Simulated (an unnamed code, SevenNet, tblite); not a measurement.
**How well does each level of theory give the lattice constant a of 1T (CdI2-type) ZrS2?**

Reference value: 3.662 Å (measured, temperature not stated, no zero-point or thermal correction; as tabulated in Björkman (2014), arXiv:1406.2436).

```json
[
 {"level (code)": "GFN1-xTB (tblite)", "value (Å)": "3.824", "difference (%)": "+4.42"},
 {"level (code)": "SevenNet-l3i5", "value (Å)": "3.693", "difference (%)": "+0.85"},
 {"level (code)": "LDA (unnamed code)", "value (Å)": "3.595", "difference (%)": "-1.83"},
 {"level (code)": "PBE (unnamed code)", "value (Å)": "3.685", "difference (%)": "+0.63"},
 {"level (code)": "PBEsol-D3(BJ) (unnamed code)", "value (Å)": "3.578", "difference (%)": "-2.29"},
 {"level (code)": "r²SCAN-D4 (unnamed code)", "value (Å)": "3.680", "difference (%)": "+0.49"},
 {"level (code)": "HSE06 (unnamed code)", "value (Å)": "3.677", "difference (%)": "+0.41"},
 {"level (code)": "HSE06-D3(BJ) (unnamed code)", "value (Å)": "3.622", "difference (%)": "-1.09"},
 {"level (code)": "r²SCAN0 (unnamed code)", "value (Å)": "3.685", "difference (%)": "+0.63"}
]
```

Leaving aside GFN1-xTB (doubt noted below): The reference's temperature isn't stated, so close values are not ranked against it. Off by more than 1.25 %, or 1.75 % on the side where a correction would as a rule narrow the miss (bounds picked here): PBEsol-D3(BJ) (-2.29 %), LDA (-1.83 %).

The measured value isn't corrected to a static lattice, so vibrations enter the comparison.  GFN1-xTB: the cell is much flatter (c = 5.18 Å) than at the first-principles levels, perhaps another minimum in the same group. SevenNet-l3i5: c is long (6.58 Å), much as under PBE (6.74 Å), the kind of data it was trained on. GFN1-xTB: the method was fitted mainly to molecules. GFN1-xTB: the run uses a supercell at the zone centre in place of a k mesh. LDA: LDA has no dispersion term either, though it tends to give short spacings of layers, chains or molecules. PBE, HSE06, r²SCAN0: for a layered or molecular solid the relaxed cell lies over 5 % above the published volume, where the minimum can be shallow. PBE, HSE06, r²SCAN0: the cell comes from a level without a dispersion term, which matters for the spacing of layers, chains or molecules. Cutoffs and k meshes differ between the levels. The unnamed code's density-functional and Hartree–Fock values are scalar-relativistic unless marked +SOC, with PAW data made under PBE.

Machine-learned potentials (SevenNet-l3i5) are trained on DFT data: a solid inside that data is no test of them.

Differences are worked out from the printed values.

The unnamed code is an electronic-structure program.
